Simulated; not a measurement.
# C₃H₅NO: a short trajectory

What does C₃H₅NO do in its first 10 fs with a Nosé-Hoover thermostat, with the temperature set to 500 K?

Program: an electronic-structure code, Gaussian basis. Level of theory: BLYP/6-31G*. These are calculated values, not measurements.

## 1. The geometry

The geometry comes from an earlier relaxation with PBE0-D4 in a triple-zeta def2 set; it is a stationary point, not always the lowest conformer.

SMILES `CC(O)C#N`, 10 atoms, charge 0, spin multiplicity 1.

Atoms are counted from 1 here; the program's logs count them from 0.

Bond lengths: C1–C2 1.515 Å, C1–H6 1.090 Å, C1–H7 1.090 Å, C1–H8 1.090 Å, C2–O3 1.408 Å, C2–C4 1.473 Å, C2–H9 1.099 Å, O3–H10 0.962 Å, C4–N5 1.150 Å. Angles: C2–C1–H6 110.6°, C2–C1–H7 110.0°, C2–C1–H8 108.9°, H6–C1–H7 109.1°, H6–C1–H8 109.2°, H7–C1–H8 109.0°, C1–C2–O3 108.0°, C1–C2–C4 111.1°, C1–C2–H9 109.3°, O3–C2–C4 111.0°, O3–C2–H9 110.9°, C4–C2–H9 106.5°, C2–O3–H10 109.3°, C2–C4–N5 178.7°.

Coordinates:

```xyz
10
C3H5NO
C    -0.8178   -0.8361    0.2116
C     0.2881    0.1988    0.2386
O     1.4961   -0.4469   -0.0862
C     0.0072    1.2984   -0.7001
N    -0.1895    2.1677   -1.4261
H    -1.7751   -0.3821    0.4696
H    -0.8898   -1.2797   -0.7817
H    -0.5855   -1.6190    0.9339
H     0.3411    0.6487    1.2401
H     2.2083    0.1992   -0.0967
```

## 2. The run

File in.yaml:

```yaml
crystal:
  periodic: [false, false, false]
  atoms:
    - {symbol: C, position_ang: [-0.817818, -0.836052, 0.211583]}
    - {symbol: C, position_ang: [0.288103, 0.198760, 0.238569]}
    - {symbol: O, position_ang: [1.496068, -0.446926, -0.086239]}
    - {symbol: C, position_ang: [0.007225, 1.298392, -0.700133]}
    - {symbol: N, position_ang: [-0.189455, 2.167693, -1.426096]}
    - {symbol: H, position_ang: [-1.775069, -0.382136, 0.469586]}
    - {symbol: H, position_ang: [-0.889793, -1.279726, -0.781716]}
    - {symbol: H, position_ang: [-0.585496, -1.619028, 0.933905]}
    - {symbol: H, position_ang: [0.341129, 0.648662, 1.240102]}
    - {symbol: H, position_ang: [2.208306, 0.199162, -0.096660]}
basis:
  gaussian: {orbitals: "6-31G*"}
hamiltonian: {xc: {name: BLYP}}
md: {timestep: 0.5 fs, n_steps: 20, ensemble: nvt_nose_hoover, temperature: 500, initial_velocities: maxwell_boltzmann, seed: 492}
```

Launch:

```sh
dft run in.yaml --threads 2 --pin off --events-out ev --progress --plain --max-ram 4352MiB
```

What it wrote:

```text
Functional definition: BLYP
  name "BLYP"
  cite "Becke, Phys. Rev. A 38, 3098 (1988) doi:10.1103/PhysRevA.38.3098"
  cite "Lee, Yang & Parr, Phys. Rev. B 37, 785 (1988) doi:10.1103/PhysRevB.37.785"
  parameter beta = 0.0042
  parameter a = 0.04918
  parameter b = 0.132
  parameter c = 0.2533
  parameter d = 0.349
  exchange = b88_x(beta = beta)
  correlation = lyp_c(a = a, b = b, c = c, d = d)
1028 factors; their error is unknown
mean field evaluation 1: about -6715.7127 eV, gradient 7.2e1 eV
mean field evaluation 2: about -6693.1402 eV, gradient 1.2e2 eV
mean field evaluation 4: about -6726.0947 eV, gradient 9.0e0 eV
mean field evaluation 8: about -6726.2531 eV, gradient 2.3e-1 eV
mean field evaluation 16: about -6726.1909 eV, gradient 2.3e-4 eV
mean field -6726.19091211 eV, -247.1829568440 hartree, gradient 5.5e-5 eV, S^2 0.000000; 0 other end points of the search recorded, 0 dependent functions left out
the calculation of the forces begins
reference -6726.19116428 eV, -247.1829661111 hartree; 19, 19 occupied and 66, 66 virtual orbitals, 1028 factors
md step     0: t =     0.00 fs  T =   500.0 K  F+E_penalty+E_count = -6726.19091211 eV  E_kin = 0.517040 eV  conserved = -6725.67387211 eV  (29 SCF iters)
these checks for a lower state are left out or cut short: starts, cluster_reference, orbital_swaps, neighbouring_geometries, increment
1028 factors; their error is unknown
mean field -6726.19539311 eV, -247.1831215178 hartree, gradient 1.1e-5 eV, S^2 0.000000; 0 other end points of the search recorded, 0 dependent functions left out
the calculation of the forces begins
reference -6726.19564555 eV, -247.1831307949 hartree; 19, 19 occupied and 66, 66 virtual orbitals, 1028 factors
md step     1: t =     0.50 fs  T =   504.1 K  F+E_penalty+E_count = -6726.19539311 eV  E_kin = 0.521307 eV  conserved = -6725.67408568 eV  (33 SCF iters)
these checks for a lower state are left out or cut short: starts, cluster_reference, orbital_swaps, neighbouring_geometries, increment
1028 factors; their error is unknown
mean field evaluation 32: about -6726.1809 eV, gradient 1.1e-5 eV
mean field -6726.18089098 eV, -247.1825885744 hartree, gradient 1.1e-5 eV, S^2 0.000000; 0 other end points of the search recorded, 0 dependent functions left out
the calculation of the forces begins
reference -6726.18114360 eV, -247.1825978580 hartree; 19, 19 occupied and 66, 66 virtual orbitals, 1028 factors
md step     2: t =     1.00 fs  T =   490.3 K  F+E_penalty+E_count = -6726.18089098 eV  E_kin = 0.507016 eV  conserved = -6725.67387435 eV  (33 SCF iters)
these checks for a lower state are left out or cut short: starts, cluster_reference, orbital_swaps, neighbouring_geometries, increment
1028 factors; their error is unknown
mean field -6726.15041625 eV, -247.1814686487 hartree, gradient 1.1e-5 eV, S^2 0.000000; 0 other end points of the search recorded, 0 dependent functions left out
the calculation of the forces begins
reference -6726.15066897 eV, -247.1814779360 hartree; 19, 19 occupied and 66, 66 virtual orbitals, 1028 factors
md step     3: t =     1.50 fs  T =   461.3 K  F+E_penalty+E_count = -6726.15041625 eV  E_kin = 0.477028 eV  conserved = -6725.67338822 eV  (33 SCF iters)
these checks for a lower state are left out or cut short: starts, cluster_reference, orbital_swaps, neighbouring_geometries, increment
1028 factors; their error is unknown
mean field -6726.11132997 eV, -247.1800322545 hartree, gradient 1.0e-5 eV, S^2 0.000000; 0 other end points of the search recorded, 0 dependent functions left out
the calculation of the forces begins
reference -6726.11158277 eV, -247.1800415446 hartree; 19, 19 occupied and 66, 66 virtual orbitals, 1028 factors
md step     4: t =     2.00 fs  T =   424.0 K  F+E_penalty+E_count = -6726.11132997 eV  E_kin = 0.438481 eV  conserved = -6725.67285117 eV  (32 SCF iters)
these checks for a lower state are left out or cut short: starts, cluster_reference, orbital_swaps, neighbouring_geometries, increment
1028 factors; their error is unknown
mean field -6726.07195314 eV, -247.1785851824 hartree, gradient 1.1e-5 eV, S^2 0.000000; 0 other end points of the search recorded, 0 dependent functions left out
the calculation of the forces begins
reference -6726.07220603 eV, -247.1785944763 hartree; 19, 19 occupied and 66, 66 virtual orbitals, 1028 factors
md step     5: t =     2.50 fs  T =   386.4 K  F+E_penalty+E_count = -6726.07195314 eV  E_kin = 0.399518 eV  conserved = -6725.67244275 eV  (33 SCF iters)
these checks for a lower state are left out or cut short: starts, cluster_reference, orbital_swaps, neighbouring_geometries, increment
1028 factors; their error is unknown
mean field -6726.03874208 eV, -247.1773646985 hartree, gradient 1.2e-5 eV, S^2 0.000000; 0 other end points of the search recorded, 0 dependent functions left out
the calculation of the forces begins
reference -6726.03899514 eV, -247.1773739985 hartree; 19, 19 occupied and 66, 66 virtual orbitals, 1028 factors
md step     6: t =     3.00 fs  T =   354.4 K  F+E_penalty+E_count = -6726.03874208 eV  E_kin = 0.366514 eV  conserved = -6725.67224444 eV  (33 SCF iters)
these checks for a lower state are left out or cut short: starts, cluster_reference, orbital_swaps, neighbouring_geometries, increment
1028 factors; their error is unknown
mean field evaluation 64: about -6726.0148 eV, gradient 2.8e-1 eV
mean field -6726.01491795 eV, -247.1764891782 hartree, gradient 1.2e-5 eV, S^2 0.000000; 0 other end points of the search recorded, 0 dependent functions left out
the calculation of the forces begins
reference -6726.01517126 eV, -247.1764984871 hartree; 19, 19 occupied and 66, 66 virtual orbitals, 1028 factors
md step     7: t =     3.50 fs  T =   331.4 K  F+E_penalty+E_count = -6726.01491795 eV  E_kin = 0.342699 eV  conserved = -6725.67224909 eV  (33 SCF iters)
these checks for a lower state are left out or cut short: starts, cluster_reference, orbital_swaps, neighbouring_geometries, increment
1028 factors; their error is unknown
mean field -6726.00047486 eV, -247.1759584041 hartree, gradient 1.1e-5 eV, S^2 0.000000; 0 other end points of the search recorded, 0 dependent functions left out
the calculation of the forces begins
reference -6726.00072848 eV, -247.1759677247 hartree; 19, 19 occupied and 66, 66 virtual orbitals, 1028 factors
md step     8: t =     4.00 fs  T =   317.3 K  F+E_penalty+E_count = -6726.00047486 eV  E_kin = 0.328119 eV  conserved = -6725.67240471 eV  (33 SCF iters)
these checks for a lower state are left out or cut short: starts, cluster_reference, orbital_swaps, neighbouring_geometries, increment
1028 factors; their error is unknown
mean field -6725.99296300 eV, -247.1756823486 hartree, gradient 1.1e-5 eV, S^2 0.000000; 0 other end points of the search recorded, 0 dependent functions left out
the calculation of the forces begins
reference -6725.99321701 eV, -247.1756916830 hartree; 19, 19 occupied and 66, 66 virtual orbitals, 1028 factors
md step     9: t =     4.50 fs  T =   309.8 K  F+E_penalty+E_count = -6725.99296300 eV  E_kin = 0.320387 eV  conserved = -6725.67264822 eV  (33 SCF iters)
these checks for a lower state are left out or cut short: starts, cluster_reference, orbital_swaps, neighbouring_geometries, increment
1028 factors; their error is unknown
mean field -6725.98853443 eV, -247.1755196013 hartree, gradient 1.1e-5 eV, S^2 0.000000; 0 other end points of the search recorded, 0 dependent functions left out
the calculation of the forces begins
reference -6725.98878883 eV, -247.1755289504 hartree; 19, 19 occupied and 66, 66 virtual orbitals, 1028 factors
md step    10: t =     5.00 fs  T =   305.3 K  F+E_penalty+E_count = -6725.98853443 eV  E_kin = 0.315726 eV  conserved = -6725.67291006 eV  (33 SCF iters)
these checks for a lower state are left out or cut short: starts, cluster_reference, orbital_swaps, neighbouring_geometries, increment
1028 factors; their error is unknown
mean field evaluation 96: about -6725.9831 eV, gradient 1.1e-5 eV
mean field -6725.98314803 eV, -247.1753216551 hartree, gradient 1.1e-5 eV, S^2 0.000000; 0 other end points of the search recorded, 0 dependent functions left out
the calculation of the forces begins
reference -6725.98340280 eV, -247.1753310176 hartree; 19, 19 occupied and 66, 66 virtual orbitals, 1028 factors
md step    11: t =     5.50 fs  T =   300.0 K  F+E_penalty+E_count = -6725.98314803 eV  E_kin = 0.310185 eV  conserved = -6725.67309936 eV  (33 SCF iters)
these checks for a lower state are left out or cut short: starts, cluster_reference, orbital_swaps, neighbouring_geometries, increment
1028 factors; their error is unknown
mean field -6725.97407064 eV, -247.1749880669 hartree, gradient 1.2e-5 eV, S^2 0.000000; 0 other end points of the search recorded, 0 dependent functions left out
the calculation of the forces begins
reference -6725.97432567 eV, -247.1749974393 hartree; 19, 19 occupied and 66, 66 virtual orbitals, 1028 factors
md step    12: t =     6.00 fs  T =   291.2 K  F+E_penalty+E_count = -6725.97407064 eV  E_kin = 0.301138 eV  conserved = -6725.67310961 eV  (33 SCF iters)
these checks for a lower state are left out or cut short: starts, cluster_reference, orbital_swaps, neighbouring_geometries, increment
1028 factors; their error is unknown
mean field -6725.96150258 eV, -247.1745261993 hartree, gradient 1.2e-5 eV, S^2 0.000000; 0 other end points of the search recorded, 0 dependent functions left out
the calculation of the forces begins
reference -6725.96175773 eV, -247.1745355761 hartree; 19, 19 occupied and 66, 66 virtual orbitals, 1028 factors
md step    13: t =     6.50 fs  T =   279.3 K  F+E_penalty+E_count = -6725.96150258 eV  E_kin = 0.288849 eV  conserved = -6725.67287519 eV  (33 SCF iters)
these checks for a lower state are left out or cut short: starts, cluster_reference, orbital_swaps, neighbouring_geometries, increment
1028 factors; their error is unknown
mean field -6725.94943592 eV, -247.1740827578 hartree, gradient 1.2e-5 eV, S^2 0.000000; 0 other end points of the search recorded, 0 dependent functions left out
the calculation of the forces begins
reference -6725.94969102 eV, -247.1740921324 hartree; 19, 19 occupied and 66, 66 virtual orbitals, 1028 factors
md step    14: t =     7.00 fs  T =   268.1 K  F+E_penalty+E_count = -6725.94943592 eV  E_kin = 0.277247 eV  conserved = -6725.67246042 eV  (33 SCF iters)
these checks for a lower state are left out or cut short: starts, cluster_reference, orbital_swaps, neighbouring_geometries, increment
1028 factors; their error is unknown
mean field -6725.94449730 eV, -247.1739012668 hartree, gradient 1.2e-5 eV, S^2 0.000000; 0 other end points of the search recorded, 0 dependent functions left out
the calculation of the forces begins
reference -6725.94475215 eV, -247.1739106326 hartree; 19, 19 occupied and 66, 66 virtual orbitals, 1028 factors
md step    15: t =     7.50 fs  T =   263.8 K  F+E_penalty+E_count = -6725.94449730 eV  E_kin = 0.272739 eV  conserved = -6725.67208398 eV  (33 SCF iters)
these checks for a lower state are left out or cut short: starts, cluster_reference, orbital_swaps, neighbouring_geometries, increment
1028 factors; their error is unknown
mean field evaluation 128: about -6725.9526 eV, gradient 1.2e-4 eV
mean field -6725.95256690 eV, -247.1741978194 hartree, gradient 1.2e-5 eV, S^2 0.000000; 0 other end points of the search recorded, 0 dependent functions left out
the calculation of the forces begins
reference -6725.95282136 eV, -247.1742071703 hartree; 19, 19 occupied and 66, 66 virtual orbitals, 1028 factors
md step    16: t =     8.00 fs  T =   271.7 K  F+E_penalty+E_count = -6725.95256690 eV  E_kin = 0.280962 eV  conserved = -6725.67199210 eV  (33 SCF iters)
these checks for a lower state are left out or cut short: starts, cluster_reference, orbital_swaps, neighbouring_geometries, increment
1028 factors; their error is unknown
mean field -6725.97509416 eV, -247.1750256807 hartree, gradient 1.2e-5 eV, S^2 0.000000; 0 other end points of the search recorded, 0 dependent functions left out
the calculation of the forces begins
reference -6725.97534805 eV, -247.1750350109 hartree; 19, 19 occupied and 66, 66 virtual orbitals, 1028 factors
1028 factors; their error is unknown
mean field evaluation 160: about -6725.9751 eV, gradient 9.7e-6 eV
mean field -6725.97509416 eV, -247.1750256807 hartree, gradient 2.7e-5 eV, S^2 0.000000; 1 other end points of the search recorded, 0 dependent functions left out
the calculation of the forces begins
reference -6725.97534805 eV, -247.1750350109 hartree; 19, 19 occupied and 66, 66 virtual orbitals, 1028 factors
md step    17: t =     8.50 fs  T =   293.3 K  F+E_penalty+E_count = -6725.97509416 eV  E_kin = 0.303288 eV  conserved = -6725.67226457 eV  (30 SCF iters)
these checks for a lower state are left out or cut short: starts, cluster_reference, orbital_swaps, neighbouring_geometries, increment
1028 factors; their error is unknown
mean field -6726.00788819 eV, -247.1762308390 hartree, gradient 1.2e-5 eV, S^2 0.000000; 0 other end points of the search recorded, 0 dependent functions left out
the calculation of the forces begins
reference -6726.00814136 eV, -247.1762401429 hartree; 19, 19 occupied and 66, 66 virtual orbitals, 1028 factors
md step    18: t =     9.00 fs  T =   324.6 K  F+E_penalty+E_count = -6726.00788819 eV  E_kin = 0.335670 eV  conserved = -6725.67276116 eV  (33 SCF iters)
these checks for a lower state are left out or cut short: starts, cluster_reference, orbital_swaps, neighbouring_geometries, increment
1028 factors; their error is unknown
mean field -6726.04316501 eV, -247.1775272383 hartree, gradient 1.2e-5 eV, S^2 0.000000; 0 other end points of the search recorded, 0 dependent functions left out
the calculation of the forces begins
reference -6726.04341735 eV, -247.1775365116 hartree; 19, 19 occupied and 66, 66 virtual orbitals, 1028 factors
md step    19: t =     9.50 fs  T =   358.3 K  F+E_penalty+E_count = -6726.04316501 eV  E_kin = 0.370551 eV  conserved = -6725.67325766 eV  (32 SCF iters)
these checks for a lower state are left out or cut short: starts, cluster_reference, orbital_swaps, neighbouring_geometries, increment
1028 factors; their error is unknown
mean field -6726.07295366 eV, -247.1786219509 hartree, gradient 1.2e-5 eV, S^2 0.000000; 0 other end points of the search recorded, 0 dependent functions left out
the calculation of the forces begins
reference -6726.07320513 eV, -247.1786311922 hartree; 19, 19 occupied and 66, 66 virtual orbitals, 1028 factors
1028 factors; their error is unknown
mean field evaluation 192: about -6726.1356 eV, gradient 4.8e-2 eV
mean field -6726.07295366 eV, -247.1786219509 hartree, gradient 2.7e-5 eV, S^2 0.000000; 1 other end points of the search recorded, 0 dependent functions left out
the calculation of the forces begins
reference -6726.07320513 eV, -247.1786311922 hartree; 19, 19 occupied and 66, 66 virtual orbitals, 1028 factors
md step    20: t =    10.00 fs  T =   386.9 K  F+E_penalty+E_count = -6726.07295366 eV  E_kin = 0.400114 eV  conserved = -6725.67359757 eV  (30 SCF iters)
Total energy: -6726.07320513 eV, -247.1786311922 hartree
Atom 0 at    -0.811508    -0.899497     0.249739 Å, force     1.100978     0.840221     0.802898 eV/Å
Atom 1 at     0.273656     0.242390     0.222037 Å, force    -0.528015    -1.613749    -0.347788 eV/Å
Atom 2 at     1.480595    -0.461190    -0.068358 Å, force     0.560135    -0.125300    -0.183703 eV/Å
Atom 3 at    -0.042778     1.263180    -0.764318 Å, force     0.192125     0.462942    -0.265583 eV/Å
Atom 4 at    -0.138799     2.233136    -1.408347 Å, force    -0.242892     0.451903    -0.627628 eV/Å
Atom 5 at    -1.756402    -0.516294     0.632613 Å, force    -0.400133    -0.016440    -0.017154 eV/Å
Atom 6 at    -0.870970    -1.213346    -0.779118 Å, force    -0.426389    -0.537449    -0.589397 eV/Å
Atom 7 at    -0.428016    -1.722867     0.886477 Å, force    -0.181877     0.233972    -0.164918 eV/Å
Atom 8 at     0.364370     0.815564     1.123675 Å, force    -0.053086     0.197515     1.407302 eV/Å
Atom 9 at     2.224547     0.176569    -0.121729 Å, force    -0.020846     0.106385    -0.014027 eV/Å
Dipole moment:     0.123233    -0.288177     0.470845 e Å
```

Wall time 31 s (2 threads of Arm Neoverse V1, shared host).

## 3. The trajectory

Step by step, with energies from the first frame:

| time (fs) | T (K) | potential (meV) | conserved (meV) | C2–H9 (Å) |
| --- | --- | --- | --- | --- |
| 0.0 | 500 | 0.0 | 0.00 | 1.099 |
| 0.5 | 504 | -4.5 | -0.21 | 1.110 |
| 1.0 | 490 | 10.0 | 0.00 | 1.122 |
| 1.5 | 461 | 40.5 | 0.48 | 1.133 |
| 2.0 | 424 | 79.6 | 1.02 | 1.143 |
| 2.5 | 386 | 119.0 | 1.43 | 1.151 |
| 3.0 | 354 | 152.2 | 1.63 | 1.156 |
| 3.5 | 331 | 176.0 | 1.62 | 1.159 |
| 4.0 | 317 | 190.4 | 1.47 | 1.160 |
| 4.5 | 310 | 197.9 | 1.22 | 1.157 |
| 5.0 | 305 | 202.4 | 0.96 | 1.152 |
| 5.5 | 300 | 207.8 | 0.77 | 1.145 |
| 6.0 | 291 | 216.8 | 0.76 | 1.135 |
| 6.5 | 279 | 229.4 | 1.00 | 1.124 |
| 7.0 | 268 | 241.5 | 1.41 | 1.112 |
| 7.5 | 264 | 246.4 | 1.79 | 1.101 |
| 8.0 | 272 | 238.3 | 1.88 | 1.090 |
| 8.5 | 293 | 215.8 | 1.61 | 1.082 |
| 9.0 | 325 | 183.0 | 1.11 | 1.075 |
| 9.5 | 358 | 147.7 | 0.61 | 1.072 |
| 10.0 | 387 | 118.0 | 0.27 | 1.072 |

Positions (Å) and forces (eV/Å) at 10.0 fs:

```xyz
10

C    -0.812   -0.899    0.250    1.101    0.840    0.803
C     0.274    0.242    0.222   -0.528   -1.614   -0.348
O     1.481   -0.461   -0.068    0.560   -0.125   -0.184
C    -0.043    1.263   -0.764    0.192    0.463   -0.266
N    -0.139    2.233   -1.408   -0.243    0.452   -0.628
H    -1.756   -0.516    0.633   -0.400   -0.016   -0.017
H    -0.871   -1.213   -0.779   -0.426   -0.537   -0.589
H    -0.428   -1.723    0.886   -0.182    0.234   -0.165
H     0.364    0.816    1.124   -0.053    0.198    1.407
H     2.225    0.177   -0.122   -0.021    0.106   -0.014
```

## 4. Outcome

| quantity | value |
| --- | --- |
| length | 20 steps of 0.5 fs |
| temperature, first and last frame | 500, 387 K |
| temperature, second half | mean 304 K, from 264 to 387 K |
| swing of the potential | 251 meV |
| largest change of the conserved energy | 1.88 meV |
| range of C2–H9 | 1.072 to 1.160 Å |

**Reading.** The temperature starts at 500 K and ranges from 264 to 504 K; in so small a system it swings widely. The conserved energy moves by 1.88 meV, 0.7 % of the potential's swing, so the step is short enough for this stretch. C2–H9 swings most, by 0.09 Å; no bond breaks. A run of 10 fs gives no averages.
